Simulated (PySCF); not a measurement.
**SVWN5/STO-3G run of CS (carbon monosulfide)**

What is the energy change on altering one bond length of CS (carbon monosulfide) at SVWN5/STO-3G? Input form: a Python script.

The calculation is run with PySCF 2.14.0.

22 further runs of the same task are left out: 13 that didn't finish, 9 set aside as unsound or not needed.

### 1 The system as given

CS has 2 atoms, charge 0, and is taken as a singlet. SMILES: `[C-]#[S+]`. The bond length is the measured one.

Bond lengths: C1–S2 1.535 Å.

### 2 The energy at SVWN5/STO-3G

Input file run.py:

```python
from pyscf import gto, dft

system = gto.Mole()
system.atom = '''
C        0.000000       0.000000       0.000000
S        0.000000       0.000000       1.534941
'''
system.verbose = 4
system.spin = 0
system.basis = 'sto-3g'
system.max_memory = 1860
system.build()

mf = dft.RKS(system, xc='svwn')
mf.grids.level = 5
mf.conv_tol = 1e-10
mf.kernel()
if not mf.converged:
    mf = mf.newton().run(mf.mo_coeff, mf.mo_occ)

e_tot = mf.e_tot
print('E(%s) = %.9f' % ('SVWN5', e_tot))
```

Launch:

```
OMP_NUM_THREADS=1 python run.py
```

Output:

```text
PySCF version 2.14.0

[INPUT] num. atoms = 2
[INPUT] num. electrons = 22
[INPUT] charge = 0
[INPUT] spin (= nelec alpha-beta = 2S) = 0
[INPUT] symmetry False subgroup None
[INPUT] Mole.unit = angstrom
[INPUT] Symbol           X                Y                Z      unit          X                Y                Z       unit  Magmom
[INPUT]  1 C      0.000000000000   0.000000000000   0.000000000000 AA    0.000000000000   0.000000000000   0.000000000000 Bohr   0.0
[INPUT]  2 S      0.000000000000   0.000000000000   1.534941000000 AA    0.000000000000   0.000000000000   2.900618107366 Bohr   0.0

nuclear repulsion = 33.0963940948349
number of shells = 8
number of NR pGTOs = 42
number of NR cGTOs = 14
basis = sto-3g
ecp = {}

******** <class 'pyscf.dft.rks.RKS'> ********
method = RKS
initial guess = minao
damping factor = 0
level_shift factor = 0
DIIS = <class 'pyscf.scf.diis.CDIIS'>
diis_start_cycle = 1
diis_space = 8
diis_damp = 0
SCF conv_tol = 1e-10
SCF conv_tol_grad = None
SCF max_cycles = 50
direct_scf = True
direct_scf_tol = 1e-13
XC library pyscf.dft.libxc version 7.0.0
    S. Lehtola, C. Steigemann, M. J.T. Oliveira, and M. A.L. Marques.,  SoftwareX 7, 1–5 (2018)
XC functionals = svwn
    P. A. M. Dirac.,  Math. Proc. Cambridge Philos. Soc. 26, 376 (1930)
    F. Bloch.,  Z. Phys. 57, 545 (1929)
    S. H. Vosko, L. Wilk, and M. Nusair.,  Can. J. Phys. 58, 1200 (1980)
radial grids:
    Treutler-Ahlrichs [JCP 102, 346 (1995); DOI:10.1063/1.469408] (M4) radial grids

becke partition: Becke, JCP 88, 2547 (1988); DOI:10.1063/1.454033
pruning grids: <function nwchem_prune>
grids dens level: 5
symmetrized grids: False
atomic radii adjust function: <function treutler_atomic_radii_adjust>
small_rho_cutoff = 0
Set gradient conv threshold to 1e-05
Initial guess from minao.
tot grids = 86032
init E= -429.499411823201
  HOMO = -0.240806524648313  LUMO = -0.0431483963241263  gap/eV = 5.37855
cycle= 1 E= -429.550088945818  delta_E= -0.0507  |g|= 0.0971  |ddm|= 2.27
  HOMO = -0.108908285028291  LUMO = 0.0348911091262234  gap/eV = 3.91298
cycle= 2 E= -429.539374869362  delta_E= 0.0107  |g|= 0.215  |ddm|= 0.548
  HOMO = -0.127404880300386  LUMO = 0.0248891682382193  gap/eV = 4.14413
cycle= 3 E= -429.552755852502  delta_E= -0.0134  |g|= 0.0832  |ddm|= 0.353
  HOMO = -0.125993466651727  LUMO = 0.0299020543300295  gap/eV = 4.24213
cycle= 4 E= -429.554930696059  delta_E= -0.00217  |g|= 0.00594  |ddm|= 0.0938
  HOMO = -0.125766470989572  LUMO = 0.0300221639695267  gap/eV = 4.23922
cycle= 5 E= -429.554941877141  delta_E= -1.12e-05  |g|= 0.000144  |ddm|= 0.00664
  HOMO = -0.125762484478363  LUMO = 0.0300272200259035  gap/eV = 4.23925
cycle= 6 E= -429.554941883763  delta_E= -6.62e-09  |g|= 1.01e-06  |ddm|= 0.000164
  HOMO = -0.125762335557785  LUMO = 0.0300273991413115  gap/eV = 4.23925
cycle= 7 E= -429.554941883763  delta_E= -2.84e-13  |g|= 7.5e-08  |ddm|= 2.17e-06
  HOMO = -0.125762324898833  LUMO = 0.0300274193083047  gap/eV = 4.23925
Extra cycle  E= -429.554941883763  delta_E= 5.68e-14  |g|= 2.83e-07  |ddm|= 4.09e-07
converged SCF energy = -429.554941883763
E(SVWN5) = -429.554941884
```

Wall time 1 s (1 thread of Arm Neoverse V1, shared host); peak memory 0.13 GiB.

### 3 The distorted shape at the same level

Input file geometry.xyz:

```xyz
2

C      0.000000     0.000000    -0.767459
S      0.000000     0.000000     1.534941
```

Input file input.py:

```python
from pyscf import gto, dft

molecule = gto.Mole()
molecule.atom = 'geometry.xyz'
molecule.max_memory = 1860
molecule.verbose = 3
molecule.basis = 'sto-3g'
molecule.charge = 0
molecule.build()

calc0 = dft.RKS(molecule, xc='svwn')
calc0.conv_tol = 1e-10
calc0.grids.level = 5
calc0.kernel()
if not calc0.converged:
    calc0 = calc0.newton().run(calc0.mo_coeff, calc0.mo_occ)

energy = calc0.e_tot
print('Final energy', energy)
```

Launch:

```
OMP_NUM_THREADS=1 python input.py
```

Output:

```text
converged SCF energy = -429.35223163554
Final energy -429.3522316355396
```

It took 1.6 s on 1 thread of Arm Neoverse V1, shared host; peak memory 0.13 GiB.

### 4 Outcome

Level: SVWN5/STO-3G.

| quantity | value |
| --- | --- |
| first shape: total energy | -429.55494 Eh |
| first shape: dipole moment | 1.63 D |
| first shape: HOMO energy | -3.42 eV |
| first shape: LUMO energy | 0.82 eV |
| first shape: HOMO–LUMO gap | 4.24 eV |
| distorted shape: total energy | -429.35223 Eh |
| distorted shape: dipole moment | 0.01 D |
| distorted shape: HOMO energy | -2.55 eV |
| distorted shape: LUMO energy | -1.02 eV |
| distorted shape: HOMO–LUMO gap | 1.54 eV |
| energy change with the C1–S2 bond stretched from 1.535 to 2.302 Å | 5.516 eV |

What this shows: With the C1–S2 bond stretched from 1.535 to 2.302 Å the energy rises by 5.52 eV (532 kJ/mol). The first shape isn't relaxed at this level, so the change isn't measured from a minimum. A restricted reference can't describe the breaking bond well at this length. The minimal basis adds a large error of its own.
